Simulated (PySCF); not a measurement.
Computed and published core binding energies of `ClC(Cl)Cl`

What was measured (core binding energies): C 1s of C2 295.14 eV [1]; C 1s of C2 295.16 eV [2]. Sources and the comparison follow the method.

Species: CHCl3.
SMILES with atom numbers: `[Cl:1][CH:2]([Cl:3])[Cl:4]`

The calculation used delta-SCF UKS SCAN, pcX-3 on the ionised atom, pcseg-2 elsewhere, spin-free X2C (PySCF 2.14.0). Vertical ΔSCF values, vacuum level as zero.

```tsv
atom	environment	level	this calculation (eV)	reference (eV)	difference (eV)	source
C2	CCl3 carbon	C 1s	295.38	295.14	+0.24	[1]
C2	CCl3 carbon	C 1s	295.38	295.16	+0.22	[2]
```

[1] measured, gas; Wang, Chong, Molecules 2025, 30, 2887 (The role of exchange energy in modeling core-electron binding energies of strongly polar bonds) Note: vertical.
[2] measured, gas; Thomas, Saethre, Boerve, Bozek, Huttula, Kukk, J. Phys. Chem. A 2004, 108, 4983 (carbon 1s photoelectron spectroscopy of halomethanes) Note: vertical.

**Question.** How far is it from the measured entries?

**Answer.** Over the 2 different measured values (1 distinct line) the mean signed difference is +0.23 eV, the mean unsigned one 0.23 eV and the largest 0.24 eV. The calculation is vertical and has no vibrational structure, and measured positions depend on the energy calibration.

**Question.** What does the calculation give for the levels without a reference value here?

**Answer.** Cl1/Cl3/Cl4 Cl 1s 2829.45 eV; Cl1/Cl3/Cl4 Cl 2p3/2 206.78 eV.

The first atom of each set that the bonding makes equivalent was ionised and stands for the set. The 2p values add to the ΔSCF energy of one spin-free hole a correction within the shell (spin–orbit coupling, ligand field). 2p1/2 minus 2p3/2 (ligand field included): Cl 1.66 eV. Isolated species at its PBE0-D3(BJ)/def2-TZVP geometry, gas phase.

Time and hardware: the PySCF run behind this (5 atoms in its input) took 52 s on 2 threads of Intel Xeon at 2.5 GHz, with a peak memory of 0.75 GiB. The host was shared with other jobs, which can slow a run.
